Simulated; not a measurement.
# H₃ (doublet): correlated methods under varied settings at distance H1–H2 along a hydrogen transfer = 0.745 Å

What do other methods and options give for H₃ (doublet) at this geometry, and how long do they take?

Program: an electronic-structure code, Gaussian basis. Level of theory: the settings change from run to run. These are calculated values, not measurements.

4 further runs of the same task are left out: 4 that didn't finish.

## 1. The geometry

The geometry derives from fragments relaxed apart (PBE0/def2-TZVP) and kept rigid, so it is no stationary point. A hydrogen atom is moved between rigid fragments.

3 atoms, charge 0, spin multiplicity 2.

Atoms are counted from 1 here; the program's logs count them from 0.

Bond lengths: H1–H2 0.745 Å.

## 2. CCSDT(Q) on ROHF/6-31G*

in.yaml reads:

```yaml
crystal:
  periodic: [false, false, false]
  atoms:
    - {symbol: H, position_ang: [0.000000, 0.000000, -0.877000]}
    - {symbol: H, position_ang: [0.000000, 0.000000, -0.132000]}
    - {symbol: H, position_ang: [0.000000, 0.000000, 1.009000]}
basis:
  gaussian: {orbitals: "6-31G*"}
magnetization: {spin_polarized: false, initial_magnetization: 1}
correlation: {method: ccsdt_q, electrons: outside_noble_gas}
```

Launch:

```sh
$ dft run in.yaml --threads 1 --pin off --events-out ev --progress --plain --max-ram 2393MiB
```

Log:

```text
Functional definition: HF
  name "HF"
  cite "Fock, Z. Phys. 61, 126 (1930) doi:10.1007/BF01340294"
  parent pbe
  exchange = exact_x
  correlation = 0
115 factors; integrals over basis functions are off by at most 7.3e-8 eV
mean field evaluation 1: about -43.0798 eV, gradient 5.7e0 eV
mean field evaluation 2: about -43.0792 eV, gradient 5.7e0 eV
mean field evaluation 4: about -43.4806 eV, gradient 7.5e-1 eV
mean field evaluation 8: about -43.4931 eV, gradient 1.0e-6 eV
mean field evaluation 16: about -43.4931 eV, gradient 7.1e-3 eV
mean field -43.49309716 eV, -1.5983418398 hartree, gradient 8.0e-6 eV, S^2 0.750000; 1 other end points of the search recorded, 0 dependent functions left out
mean field evaluation 32: about -43.5956 eV, gradient 1.6e-4 eV
reference -43.49309716 eV, -1.5983418398 hartree; 2, 1 occupied and 4, 5 virtual orbitals, 115 factors
second order -0.52248515 eV of doubles, -0.04675127 eV of singles
cycle   1  -0.73150485 eV  change   -1.6e-1 eV  update   3.3e-2
cycle   2  -0.82050280 eV  change   -8.9e-2 eV  update   1.6e-2
cycle   3  -0.82733815 eV  change   -6.8e-3 eV  update   6.5e-3
cycle   4  -0.83020057 eV  change   -2.9e-3 eV  update   1.8e-3
cycle   5  -0.82979045 eV  change    4.1e-4 eV  update   2.7e-4
cycle   6  -0.83010960 eV  change   -3.2e-4 eV  update   9.3e-5
cycle   7  -0.83006823 eV  change    4.1e-5 eV  update   2.5e-5
cycle   8  -0.83006115 eV  change    7.1e-6 eV  update   3.6e-6
cycle   9  -0.83006374 eV  change   -2.6e-6 eV  update   7.6e-7
cycle  10  -0.83006322 eV  change    5.3e-7 eV  update   1.2e-7
cycle  11  -0.83006324 eV  change   -2.5e-8 eV  update   2.5e-8
perturbative correction 0.00000000 eV, 0.0000000000 hartree
Total energy: -44.32316040 eV, -1.6288461013 hartree
```

Wall time 0.24 s (1 thread of Arm Neoverse V1, shared host).

From the report: correlation -0.8301 eV; T1 0.031; largest double amplitude 0.07.

## 3. CCSDT(Q) on UHF/6-31++G**

in.yaml reads:

```yaml
crystal:
  periodic: [false, false, false]
  atoms:
    - {symbol: H, position_ang: [0.000000, 0.000000, -0.877000]}
    - {symbol: H, position_ang: [0.000000, 0.000000, -0.132000]}
    - {symbol: H, position_ang: [0.000000, 0.000000, 1.009000]}
basis:
  gaussian: {orbitals: "6-31++G**"}
magnetization: {spin_polarized: true, initial_magnetization: 1}
correlation: {method: ccsdt_q, electrons: all, diis_vectors: 2}
accuracy: high
```

Launched as before.

Log:

```text
Functional definition: HF
  name "HF"
  cite "Fock, Z. Phys. 61, 126 (1930) doi:10.1007/BF01340294"
  parent pbe
  exchange = exact_x
  correlation = 0
275 factors; integrals over basis functions are off by at most 5.6e-9 eV
mean field evaluation 1: about -43.2078 eV, gradient 5.8e0 eV
mean field evaluation 2: about -43.2068 eV, gradient 5.8e0 eV
mean field evaluation 4: about -43.7202 eV, gradient 6.6e-1 eV
mean field evaluation 8: about -43.7295 eV, gradient 1.8e-3 eV
mean field evaluation 16: about -43.7299 eV, gradient 2.0e-1 eV
mean field -43.72946543 eV, -1.6070282138 hartree, gradient 6.4e-9 eV, S^2 0.763732; 1 other end points of the search recorded, 0 dependent functions left out
reference -43.72946543 eV, -1.6070282138 hartree; 2, 1 occupied and 16, 17 virtual orbitals, 275 factors
second order -0.81333600 eV of doubles, -0.00000000 eV of singles
cycle   1  -0.97374332 eV  change   -1.6e-1 eV  update   3.0e-2
cycle   2  -1.05978490 eV  change   -8.6e-2 eV  update   1.4e-2
cycle   3  -1.06615769 eV  change   -6.4e-3 eV  update   4.9e-3
cycle   4  -1.06721036 eV  change   -1.1e-3 eV  update   1.7e-3
cycle   5  -1.06741953 eV  change   -2.1e-4 eV  update   8.4e-4
cycle   6  -1.06767242 eV  change   -2.5e-4 eV  update   2.4e-4
cycle   7  -1.06779338 eV  change   -1.2e-4 eV  update   8.1e-5
cycle   8  -1.06784446 eV  change   -5.1e-5 eV  update   2.6e-5
cycle   9  -1.06785741 eV  change   -1.3e-5 eV  update   9.8e-6
cycle  10  -1.06786358 eV  change   -6.2e-6 eV  update   4.7e-6
cycle  11  -1.06786511 eV  change   -1.5e-6 eV  update   2.1e-6
cycle  12  -1.06786514 eV  change   -2.9e-8 eV  update   9.6e-7
cycle  13  -1.06786488 eV  change    2.6e-7 eV  update   4.6e-7
cycle  14  -1.06786468 eV  change    2.0e-7 eV  update   2.2e-7
cycle  15  -1.06786453 eV  change    1.5e-7 eV  update   1.2e-7
cycle  16  -1.06786444 eV  change    9.8e-8 eV  update   6.3e-8
cycle  17  -1.06786440 eV  change    3.8e-8 eV  update   3.0e-8
cycle  18  -1.06786440 eV  change   -1.7e-9 eV  update   1.4e-8
cycle  19  -1.06786440 eV  change    2.1e-9 eV  update   8.7e-9
cycle  20  -1.06786440 eV  change   -2.2e-9 eV  update   7.6e-9
cycle  21  -1.06786440 eV  change   -2.8e-9 eV  update   4.0e-9
cycle  22  -1.06786441 eV  change   -2.6e-9 eV  update   1.9e-9
cycle  23  -1.06786441 eV  change  -8.9e-10 eV  update  6.6e-10
cycle  24  -1.06786441 eV  change  -2.6e-10 eV  update  2.6e-10
perturbative correction 0.00000000 eV, 0.0000000000 hartree
Total energy: -44.79732984 eV, -1.6462715069 hartree
```

It took 0.87 s on 1 thread of Arm Neoverse V1, shared host.

From the report: ⟨S²⟩ of the determinant 0.764 (pure doublet: 0.75); correlation -1.0679 eV; T1 0.014; largest double amplitude 0.05.

## 4. CASCI(3,6)/cc-pVDZ

in.yaml reads:

```yaml
crystal:
  periodic: [false, false, false]
  atoms:
    - {symbol: H, position_ang: [0.000000, 0.000000, -0.877000]}
    - {symbol: H, position_ang: [0.000000, 0.000000, -0.132000]}
    - {symbol: H, position_ang: [0.000000, 0.000000, 1.009000]}
basis:
  gaussian: {orbitals: cc-pVDZ}
magnetization: {spin_polarized: false, initial_magnetization: 1}
correlation: {active_space: {window: {electrons: 3, orbitals: 6}, fixed_orbitals: true}}
```

The command is unchanged.

Log:

```text
Functional definition: HF
  name "HF"
  cite "Fock, Z. Phys. 61, 126 (1930) doi:10.1007/BF01340294"
  parent pbe
  exchange = exact_x
  correlation = 0
128 factors; integrals over basis functions are off by at most 9.1e-4 eV
mean field evaluation 1: about -43.1014 eV, gradient 5.9e0 eV
mean field evaluation 2: about -43.1010 eV, gradient 5.9e0 eV
mean field evaluation 4: about -43.5511 eV, gradient 8.0e-1 eV
mean field evaluation 8: about -43.5666 eV, gradient 6.1e-5 eV
mean field -43.56657955 eV, -1.6010422679 hartree, gradient 1.4e-6 eV, S^2 0.750000; 0 other end points of the search recorded, 0 dependent functions left out
reference -43.56657955 eV, -1.6010422679 hartree; 2, 1 occupied and 13, 14 virtual orbitals, 128 factors
state -44.31018565 eV, -1.6283692880 hartree
Total energy: -44.31018565 eV, -1.6283692880 hartree
```

Wall time 0.06 s (1 thread of Arm Neoverse V1, shared host).

From the report: 90 determinants; active occupations 1.97, 1.00, 0.02, 0.01, 0.00, 0.00.

## 5. CCSD(T) on UHF/x2c-TZVPPall

in.yaml reads:

```yaml
crystal:
  periodic: [false, false, false]
  atoms:
    - {symbol: H, position_ang: [0.000000, 0.000000, -0.877000]}
    - {symbol: H, position_ang: [0.000000, 0.000000, -0.132000]}
    - {symbol: H, position_ang: [0.000000, 0.000000, 1.009000]}
basis:
  gaussian: {orbitals: x2c-TZVPPall}
magnetization: {spin_polarized: true, initial_magnetization: 1}
correlation: {method: ccsd_t, electrons: all, diis_vectors: 2}
accuracy: high
```

Same command.

Log:

```text
Functional definition: HF
  name "HF"
  cite "Fock, Z. Phys. 61, 126 (1930) doi:10.1007/BF01340294"
  parent pbe
  exchange = exact_x
  correlation = 0
503 factors; integrals over basis functions are off by at most 2.7e-9 eV
mean field evaluation 1: about -43.2855 eV, gradient 5.8e0 eV
mean field evaluation 2: about -43.2840 eV, gradient 5.8e0 eV
mean field evaluation 4: about -43.7952 eV, gradient 6.9e-1 eV
mean field evaluation 8: about -43.8049 eV, gradient 1.6e-3 eV
mean field evaluation 16: about -43.8065 eV, gradient 2.0e-1 eV
mean field -43.80487316 eV, -1.6097993966 hartree, gradient 1.1e-8 eV, S^2 0.764424; 0 other end points of the search recorded, 0 dependent functions left out
reference -43.80487316 eV, -1.6097993966 hartree; 2, 1 occupied and 40, 41 virtual orbitals, 503 factors
second order -1.01284505 eV of doubles, -0.00000000 eV of singles
cycle   1  -1.18644232 eV  change   -1.7e-1 eV  update   3.2e-2
cycle   2  -1.27654880 eV  change   -9.0e-2 eV  update   1.4e-2
cycle   3  -1.28389909 eV  change   -7.4e-3 eV  update   5.1e-3
cycle   4  -1.28463571 eV  change   -7.4e-4 eV  update   1.6e-3
cycle   5  -1.28484552 eV  change   -2.1e-4 eV  update   8.3e-4
cycle   6  -1.28511330 eV  change   -2.7e-4 eV  update   2.2e-4
cycle   7  -1.28523192 eV  change   -1.2e-4 eV  update   7.2e-5
cycle   8  -1.28528370 eV  change   -5.2e-5 eV  update   2.5e-5
cycle   9  -1.28530051 eV  change   -1.7e-5 eV  update   9.8e-6
cycle  10  -1.28530757 eV  change   -7.1e-6 eV  update   4.4e-6
cycle  11  -1.28531054 eV  change   -3.0e-6 eV  update   2.1e-6
cycle  12  -1.28531104 eV  change   -4.9e-7 eV  update   7.7e-7
cycle  13  -1.28531109 eV  change   -5.2e-8 eV  update   3.3e-7
cycle  14  -1.28531109 eV  change   -4.1e-9 eV  update   9.9e-8
cycle  15  -1.28531101 eV  change    8.4e-8 eV  update   4.3e-8
cycle  16  -1.28531101 eV  change    2.3e-9 eV  update   2.1e-8
cycle  17  -1.28531099 eV  change    1.2e-8 eV  update   1.4e-8
cycle  18  -1.28531099 eV  change    8.6e-9 eV  update   7.4e-9
cycle  19  -1.28531104 eV  change   -5.8e-8 eV  update   2.9e-8
cycle  20  -1.28531106 eV  change   -2.1e-8 eV  update   7.8e-9
cycle  21  -1.28531107 eV  change   -5.3e-9 eV  update   2.2e-9
cycle  22  -1.28531107 eV  change   -1.2e-9 eV  update  7.0e-10
cycle  23  -1.28531107 eV  change  -3.5e-10 eV  update  2.6e-10
cycle  24  -1.28531107 eV  change  -9.8e-11 eV  update  1.2e-10
perturbative correction -0.00900205 eV, -0.0003308191 hartree
Total energy: -45.09918628 eV, -1.6573645264 hartree
Relativity: scalar
```

Wall time 0.6 s (1 thread of Arm Neoverse V1, shared host).

From the report: ⟨S²⟩ of the determinant 0.764 (pure doublet: 0.75); correlation -1.2943 eV; T1 0.015; largest double amplitude 0.05.

## 6. CISD/x2c-TZVPPall

in.yaml reads:

```yaml
crystal:
  periodic: [false, false, false]
  atoms:
    - {symbol: H, position_ang: [0.000000, 0.000000, -0.877000]}
    - {symbol: H, position_ang: [0.000000, 0.000000, -0.132000]}
    - {symbol: H, position_ang: [0.000000, 0.000000, 1.009000]}
basis:
  gaussian: {orbitals: x2c-TZVPPall}
magnetization: {spin_polarized: false, initial_magnetization: 1}
correlation: {active_space: {ras: {orbitals: [1, 1, 40], electrons: 3, max_holes: 2, max_particles: 2}, fixed_orbitals: true}}
```

The command is unchanged.

Log:

```text
Functional definition: HF
  name "HF"
  cite "Fock, Z. Phys. 61, 126 (1930) doi:10.1007/BF01340294"
  parent pbe
  exchange = exact_x
  correlation = 0
212 factors; integrals over basis functions are off by at most 1.7e-3 eV
mean field evaluation 1: about -43.2101 eV, gradient 5.9e0 eV
mean field evaluation 2: about -43.2088 eV, gradient 5.9e0 eV
mean field evaluation 4: about -43.6826 eV, gradient 9.0e-1 eV
mean field evaluation 8: about -43.7010 eV, gradient 2.3e-4 eV
mean field -43.70096088 eV, -1.6059806908 hartree, gradient 2.3e-6 eV, S^2 0.750000; 0 other end points of the search recorded, 0 dependent functions left out
reference -43.70096088 eV, -1.6059806908 hartree; 2, 1 occupied and 40, 41 virtual orbitals, 212 factors
state -45.09062510 eV, -1.6570499088 hartree
Total energy: -45.09062510 eV, -1.6570499088 hartree
Relativity: scalar
```

It took 0.6 s on 1 thread of Arm Neoverse V1, shared host.

From the report: 1,653 determinants.

## 7. BCCD on ROHF/x2c-TZVPPall

Changes to in.yaml since step 6:

```diff
@@ -9,2 +9,3 @@
 magnetization: {spin_polarized: false, initial_magnetization: 1}
-correlation: {active_space: {ras: {orbitals: [1, 1, 40], electrons: 3, max_holes: 2, max_particles: 2}, fixed_orbitals: true}}
+correlation: {method: bccd, electrons: outside_noble_gas}
+accuracy: high
```

Launched as before.

Log:

```text
Functional definition: HF
  name "HF"
  cite "Fock, Z. Phys. 61, 126 (1930) doi:10.1007/BF01340294"
  parent pbe
  exchange = exact_x
  correlation = 0
503 factors; integrals over basis functions are off by at most 2.7e-9 eV
mean field evaluation 1: about -43.2100 eV, gradient 5.9e0 eV
mean field evaluation 2: about -43.2088 eV, gradient 5.9e0 eV
mean field evaluation 4: about -43.6826 eV, gradient 9.0e-1 eV
mean field evaluation 8: about -43.7010 eV, gradient 2.2e-4 eV
mean field evaluation 16: about -43.7034 eV, gradient 1.4e-1 eV
mean field -43.70096083 eV, -1.6059806890 hartree, gradient 8.1e-9 eV, S^2 0.750000; 0 other end points of the search recorded, 0 dependent functions left out
reference -43.70096083 eV, -1.6059806890 hartree; 2, 1 occupied and 40, 41 virtual orbitals, 503 factors
second order -1.05370983 eV of doubles, -0.04830094 eV of singles
cycle   1  -1.29745373 eV  change   -1.9e-1 eV  update   3.5e-2
cycle   2  -1.38637992 eV  change   -8.9e-2 eV  update   1.7e-2
cycle   3  -1.38911650 eV  change   -2.7e-3 eV  update   7.6e-3
cycle   4  -1.38884947 eV  change    2.7e-4 eV  update   2.0e-3
cycle   5  -1.38860384 eV  change    2.5e-4 eV  update   5.7e-4
cycle   6  -1.38867776 eV  change   -7.4e-5 eV  update   1.6e-4
cycle   7  -1.38873376 eV  change   -5.6e-5 eV  update   5.5e-5
cycle   8  -1.38872509 eV  change    8.7e-6 eV  update   1.5e-5
cycle   9  -1.38872946 eV  change   -4.4e-6 eV  update   3.7e-6
cycle  10  -1.38873164 eV  change   -2.2e-6 eV  update   1.0e-6
cycle  11  -1.38873177 eV  change   -1.3e-7 eV  update   3.0e-7
cycle  12  -1.38873188 eV  change   -1.1e-7 eV  update   7.5e-8
cycle  13  -1.38873187 eV  change    1.1e-8 eV  update   2.7e-8
cycle  14  -1.38873189 eV  change   -2.0e-8 eV  update   1.3e-8
cycle  15  -1.38873192 eV  change   -3.2e-8 eV  update   2.5e-8
cycle  16  -1.38873193 eV  change   -6.4e-9 eV  update   8.3e-9
cycle  17  -1.38873193 eV  change  -6.6e-10 eV  update   1.7e-9
cycle  18  -1.38873193 eV  change   6.1e-10 eV  update  3.9e-10
cycle  19  -1.38873193 eV  change   2.0e-10 eV  update  9.1e-11
Total energy: -45.08969276 eV, -1.6570156461 hartree
Relativity: scalar
```

It took 0.87 s on 1 thread of Arm Neoverse V1, shared host.

From the report: correlation -1.3887 eV; largest double amplitude 0.05.

## 8. BCCD(T) on ROHF/6-31G

Changes to in.yaml since step 7:

```diff
@@ -7,5 +7,5 @@
 basis:
-  gaussian: {orbitals: x2c-TZVPPall}
+  gaussian: {orbitals: 6-31G}
 magnetization: {spin_polarized: false, initial_magnetization: 1}
-correlation: {method: bccd, electrons: outside_noble_gas}
+correlation: {method: bccd_t, electrons: valence}
 accuracy: high
```

The command is unchanged.

Log:

```text
Functional definition: HF
  name "HF"
  cite "Fock, Z. Phys. 61, 126 (1930) doi:10.1007/BF01340294"
  parent pbe
  exchange = exact_x
  correlation = 0
116 factors; integrals over basis functions are off by at most 4.0e-9 eV
mean field evaluation 1: about -43.0798 eV, gradient 5.7e0 eV
mean field evaluation 2: about -43.0792 eV, gradient 5.7e0 eV
mean field evaluation 4: about -43.4806 eV, gradient 7.5e-1 eV
mean field evaluation 8: about -43.4931 eV, gradient 8.8e-7 eV
mean field evaluation 16: about -43.4946 eV, gradient 2.3e-2 eV
mean field -43.49309716 eV, -1.5983418398 hartree, gradient 1.4e-8 eV, S^2 0.750000; 1 other end points of the search recorded, 0 dependent functions left out
mean field evaluation 32: about -43.5886 eV, gradient 6.1e-1 eV
reference -43.49309716 eV, -1.5983418398 hartree; 2, 1 occupied and 4, 5 virtual orbitals, 116 factors
second order -0.52248514 eV of doubles, -0.04675125 eV of singles
cycle   1  -0.74316855 eV  change   -1.7e-1 eV  update   3.4e-2
cycle   2  -0.82463083 eV  change   -8.1e-2 eV  update   1.7e-2
cycle   3  -0.82561566 eV  change   -9.8e-4 eV  update   6.9e-3
cycle   4  -0.82832652 eV  change   -2.7e-3 eV  update   2.0e-3
cycle   5  -0.82750008 eV  change    8.3e-4 eV  update   3.1e-4
cycle   6  -0.82772651 eV  change   -2.3e-4 eV  update   6.5e-5
cycle   7  -0.82772874 eV  change   -2.2e-6 eV  update   2.6e-5
cycle   8  -0.82772768 eV  change    1.1e-6 eV  update   6.4e-6
cycle   9  -0.82773024 eV  change   -2.6e-6 eV  update   1.5e-6
cycle  10  -0.82772972 eV  change    5.2e-7 eV  update   5.1e-7
cycle  11  -0.82772996 eV  change   -2.4e-7 eV  update   9.6e-8
cycle  12  -0.82773001 eV  change   -5.7e-8 eV  update   1.9e-8
cycle  13  -0.82772998 eV  change    2.8e-8 eV  update   9.7e-9
cycle  14  -0.82772997 eV  change    1.9e-8 eV  update   1.9e-8
cycle  15  -0.82772997 eV  change   -3.2e-9 eV  update   7.3e-9
cycle  16  -0.82772997 eV  change    2.7e-9 eV  update  8.8e-10
cycle  17  -0.82772996 eV  change   7.8e-10 eV  update  2.5e-10
cycle  18  -0.82772996 eV  change  -9.9e-11 eV  update  4.4e-11
perturbative correction -0.00165544 eV, -0.0000608364 hartree
Total energy: -44.32248257 eV, -1.6288211914 hartree
```

It took 0.12 s on 1 thread of Arm Neoverse V1, shared host.

From the report: correlation -0.8294 eV; largest double amplitude 0.07.

## 9. CCSDT(Q)/B/cc-pVTZ-DK

Changes to in.yaml since step 8:

```diff
@@ -7,5 +7,5 @@
 basis:
-  gaussian: {orbitals: 6-31G}
+  gaussian: {orbitals: cc-pVTZ-DK}
 magnetization: {spin_polarized: false, initial_magnetization: 1}
-correlation: {method: bccd_t, electrons: valence}
-accuracy: high
+hamiltonian: {xc: {name: B3LYP}, pseudopotentials: {relativity: scalar}}
+correlation: {method: ccsdt_q_b, electrons: valence}
```

Launched as before.

Log:

```text
Functional definition: B3LYP
  name "B3LYP"
  cite "Stephens, Devlin, Chabalowski & Frisch, J. Phys. Chem. 98, 11623 (1994) doi:10.1021/j100096a001"
  cite "Becke, Phys. Rev. A 38, 3098 (1988) doi:10.1103/PhysRevA.38.3098"
  cite "Lee, Yang & Parr, Phys. Rev. B 37, 785 (1988) doi:10.1103/PhysRevB.37.785"
  cite "Vosko, Wilk & Nusair, Can. J. Phys. 58, 1200 (1980) doi:10.1139/p80-159"
  parameter a0 = 0.2
  parameter ax = 0.72
  parameter ac = 0.81
  exchange = (1 - a0 - ax)*slater_x + ax*b88_x + a0*exact_x
  correlation = (1 - ac)*vwn_rpa_c + ac*lyp_c
409 factors; integrals over basis functions are off by at most 2.4e-7 eV
mean field evaluation 1: about -45.3055 eV, gradient 6.8e0 eV
mean field evaluation 2: about -45.3009 eV, gradient 6.8e0 eV
mean field evaluation 4: about -45.5068 eV, gradient 7.6e-1 eV
mean field evaluation 8: about -45.5109 eV, gradient 1.7e-3 eV
mean field -45.51089317 eV, -1.6724944756 hartree, gradient 6.1e-6 eV, S^2 0.750000; 0 other end points of the search recorded, 0 dependent functions left out
mean field evaluation 16: about -43.2837 eV, gradient 5.8e0 eV
reference -43.59051427 eV, -1.6019218528 hartree; 2, 1 occupied and 40, 41 virtual orbitals, 409 factors
second order -1.11840460 eV of doubles, -0.13183709 eV of singles
cycle   1  -1.42269349 eV  change   -1.7e-1 eV  update   3.0e-2
cycle   2  -1.50871230 eV  change   -8.6e-2 eV  update   1.1e-2
cycle   3  -1.50895284 eV  change   -2.4e-4 eV  update   2.9e-3
cycle   4  -1.51090109 eV  change   -1.9e-3 eV  update   1.6e-3
cycle   5  -1.51096655 eV  change   -6.5e-5 eV  update   5.3e-4
cycle   6  -1.51091768 eV  change    4.9e-5 eV  update   1.3e-4
cycle   7  -1.51096500 eV  change   -4.7e-5 eV  update   4.1e-5
cycle   8  -1.51095900 eV  change    6.0e-6 eV  update   1.3e-5
cycle   9  -1.51095426 eV  change    4.7e-6 eV  update   2.7e-6
cycle  10  -1.51095517 eV  change   -9.2e-7 eV  update   7.6e-7
cycle  11  -1.51095533 eV  change   -1.5e-7 eV  update   2.6e-7
perturbative correction 0.00000000 eV, 0.0000000000 hartree
Total energy: -45.10146960 eV, -1.6574484369 hartree
Relativity: scalar
```

Run time: 3.6 s. Hardware: 1 thread of Arm Neoverse V1, shared host.

From the report: correlation -1.5110 eV; T1 0.028; largest double amplitude 0.05. The orbitals are Kohn-Sham ones, so correlation energy and T1 don't compare with those on Hartree-Fock orbitals.

## 10. All runs side by side

```tsv
level	correlated	functions	energy (eV)	time
CCSDT(Q) on ROHF/6-31G*	outside noble gas	6	-44.3232	0.24 s
CCSDT(Q) on UHF/6-31++G**	all	18	-44.7973	0.87 s
CASCI(3,6)/cc-pVDZ		15	-44.3102	0.06 s
CCSD(T) on UHF/x2c-TZVPPall	all	42	-45.0992	0.6 s
CISD/x2c-TZVPPall	outside noble gas	42	-45.0906	0.6 s
BCCD on ROHF/x2c-TZVPPall	outside noble gas	42	-45.0897	0.87 s
BCCD(T) on ROHF/6-31G	valence	6	-44.3225	0.12 s
CCSDT(Q)/B/cc-pVTZ-DK (on B3LYP orbitals, relativity set)	valence	42	-45.1015	3.6 s
```

## 11. Outcome

| quantity | value |
| --- | --- |
| runs | 8 |
| quickest | CASCI(3,6)/cc-pVDZ, 0.06 s |
| slowest | CCSDT(Q)/B/cc-pVTZ-DK (on B3LYP orbitals, relativity set), 3.6 s |

What this shows: Total energies in different bases, with other cores or another treatment of relativity can't be set against each other. CCSDT(Q)/B/cc-pVTZ-DK (on B3LYP orbitals, relativity set) took 61 times as long as CASCI(3,6)/cc-pVDZ; the jobs differ in more than the method.
